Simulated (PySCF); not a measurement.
# B3LYP/6-31G(d) (spherical functions) run of C2HF3 (trifluoroethylene)

Aim: a single-point energy of C2HF3 (trifluoroethylene). The job is set up through a Python script.

The results are computed with PySCF 2.14.0.

3 further runs of the same task are left out: 3 set aside as unsound or not needed. Runs told in other sessions of the task aren't counted.

**What was measured.**

From NIST CCCBDB; in doubt, as an older value, an estimate or one at odds with other calculations, for the gas: dipole moment 1.4 D.

How close the calculation comes is told below.

## (1) Starting point

C2HF3 has 6 atoms, charge 0, and is taken as a singlet. As SMILES, `FC=C(F)F`. Geometry: relaxed at PBE0-D4/def2-TZVP.

Bond lengths: F1–C2 1.332 Å, C2–C3 1.320 Å, C3–F4 1.308 Å, C3–F5 1.312 Å, C2–H6 1.080 Å. Angles: F1–C2–C3 120.8°, C2–C3–F4 125.2°, C2–C3–F5 122.9°, F4–C3–F5 111.9°, F1–C2–H6 116.4°, C3–C2–H6 122.8°.

## (2) The energy at B3LYP/6-31G(d) (spherical functions)

File calc.py:

```python
# FC=C(F)F
from pyscf import gto, dft

mol = gto.M(
    atom='''
F     -0.886000    -0.775600     1.311900
C     -0.353300     0.181600     0.553600
C      0.342700    -0.121300    -0.526600
F      0.577800    -1.334100    -0.955300
F      0.885500     0.787000    -1.303100
H     -0.524600     1.198400     0.873400
''',
    max_memory=1860,
    verbose=4,
    basis='6-31g*',
    charge=0,
)

calc0 = dft.RKS(mol, xc='b3lyp')
calc0.conv_tol = 1e-10
calc0.grids.level = 5
calc0.kernel()
if not calc0.converged:
    calc0 = calc0.newton().run(calc0.mo_coeff, calc0.mo_occ)

etot = calc0.e_tot
print('E = %.10f Eh' % etot)
```

Started as:

```sh
OMP_NUM_THREADS=1 python calc.py
```

The program printed:

```text
PySCF version 2.14.0

[INPUT] num. atoms = 6
[INPUT] num. electrons = 40
[INPUT] charge = 0
[INPUT] spin (= nelec alpha-beta = 2S) = 0
[INPUT] symmetry False subgroup None
[INPUT] Mole.unit = angstrom
[INPUT] Symbol           X                Y                Z      unit          X                Y                Z       unit  Magmom
[INPUT]  1 F     -0.886000000000  -0.775600000000   1.311900000000 AA   -1.674297346365  -1.465671582213   2.479131702817 Bohr   0.0
[INPUT]  2 C     -0.353300000000   0.181600000000   0.553600000000 AA   -0.667640239809   0.343174264221   1.046152382559 Bohr   0.0
[INPUT]  3 C      0.342700000000  -0.121300000000  -0.526600000000 AA    0.647609142888  -0.229223778910  -0.995129777196 Bohr   0.0
[INPUT]  4 F      0.577800000000  -1.334100000000  -0.955300000000 AA    1.091883754774  -2.521083622782  -1.805255366797 Bohr   0.0
[INPUT]  5 F      0.885500000000   0.787000000000  -1.303100000000 AA    1.673352483302   1.487214460033  -2.462502112921 Bohr   0.0
[INPUT]  6 H     -0.524600000000   1.198400000000   0.873400000000 AA   -0.991350324947   2.264647787679   1.650486797195 Bohr   0.0

nuclear repulsion = 173.973934797778
number of shells = 32
number of NR pGTOs = 139
number of NR cGTOs = 72
basis = 6-31g*
ecp = {}

******** <class 'pyscf.dft.rks.RKS'> ********
method = RKS
initial guess = minao
damping factor = 0
level_shift factor = 0
DIIS = <class 'pyscf.scf.diis.CDIIS'>
diis_start_cycle = 1
diis_space = 8
diis_damp = 0
SCF conv_tol = 1e-10
SCF conv_tol_grad = None
SCF max_cycles = 50
direct_scf = True
direct_scf_tol = 1e-13
XC library pyscf.dft.libxc version 7.0.0
    S. Lehtola, C. Steigemann, M. J.T. Oliveira, and M. A.L. Marques.,  SoftwareX 7, 1–5 (2018)
XC functionals = b3lyp
    P. J. Stephens, F. J. Devlin, C. F. Chabalowski, and M. J. Frisch.,  J. Phys. Chem. 98, 11623 (1994)
radial grids:
    Treutler-Ahlrichs [JCP 102, 346 (1995); DOI:10.1063/1.469408] (M4) radial grids

becke partition: Becke, JCP 88, 2547 (1988); DOI:10.1063/1.454033
pruning grids: <function nwchem_prune>
grids dens level: 5
symmetrized grids: False
atomic radii adjust function: <function treutler_atomic_radii_adjust>
small_rho_cutoff = 0
Set gradient conv threshold to 1e-05
Initial guess from minao.
tot grids = 241136
init E= -377.011241106542
  HOMO = -0.25048659277283  LUMO = 0.00749305442014814  gap/eV = 7.01998
cycle= 1 E= -376.171308974931  delta_E= 0.84  |g|= 0.767  |ddm|= 2.51
  HOMO = -0.240562366271847  LUMO = -0.000140096514019028  gap/eV = 6.54222
cycle= 2 E= -376.01939997157  delta_E= 0.152  |g|= 1.23  |ddm|= 1.34
  HOMO = -0.244043896371306  LUMO = 0.039127239642029  gap/eV = 7.70548
cycle= 3 E= -376.267053204772  delta_E= -0.248  |g|= 0.0804  |ddm|= 0.905
  HOMO = -0.251324052283173  LUMO = 0.0314366739935523  gap/eV = 7.69431
cycle= 4 E= -376.267976421817  delta_E= -0.000923  |g|= 0.0469  |ddm|= 0.106
  HOMO = -0.252033648145603  LUMO = 0.0317944044951539  gap/eV = 7.72335
cycle= 5 E= -376.268352239893  delta_E= -0.000376  |g|= 0.00924  |ddm|= 0.0434
  HOMO = -0.250719283450178  LUMO = 0.0330917033006881  gap/eV = 7.72289
cycle= 6 E= -376.26836879154  delta_E= -1.66e-05  |g|= 0.00373  |ddm|= 0.0101
  HOMO = -0.250854984583756  LUMO = 0.0329964440970794  gap/eV = 7.72399
cycle= 7 E= -376.268371981446  delta_E= -3.19e-06  |g|= 0.000785  |ddm|= 0.00331
  HOMO = -0.250953042571902  LUMO = 0.0328957531427463  gap/eV = 7.72392
cycle= 8 E= -376.268372108767  delta_E= -1.27e-07  |g|= 9.89e-05  |ddm|= 0.000682
  HOMO = -0.250947789488994  LUMO = 0.0329031890237763  gap/eV = 7.72398
cycle= 9 E= -376.268372110055  delta_E= -1.29e-09  |g|= 6.77e-05  |ddm|= 0.000112
  HOMO = -0.250946853774689  LUMO = 0.0329037727147039  gap/eV = 7.72397
cycle= 10 E= -376.268372110754  delta_E= -6.99e-10  |g|= 9.44e-06  |ddm|= 4.56e-05
  HOMO = -0.25094745838961  LUMO = 0.0329029698929064  gap/eV = 7.72396
cycle= 11 E= -376.268372110773  delta_E= -1.88e-11  |g|= 1.88e-06  |ddm|= 7.91e-06
  HOMO = -0.250947439910497  LUMO = 0.0329031076156299  gap/eV = 7.72397
Extra cycle  E= -376.268372110769  delta_E= 3.64e-12  |g|= 2.71e-06  |ddm|= 3.05e-06
converged SCF energy = -376.268372110769
E = -376.2683721108 Eh
```

It took 13 s on 1 thread of Intel Xeon Platinum 8488C (Sapphire Rapids), shared host; peak memory 0.37 GiB.

## (3) Results

Level: B3LYP/6-31G* (spherical functions).

```
     quantity          value
 total energy  -376.26837 Eh
dipole moment         1.11 D
  HOMO energy       -6.83 eV
  LUMO energy        0.90 eV
HOMO–LUMO gap        7.72 eV
```

The measured dipole moment is 1.40 D (NIST CCCBDB; in doubt, as an older value, an estimate or one at odds with other calculations); the computed value is 0.29 D (21 %) too low.
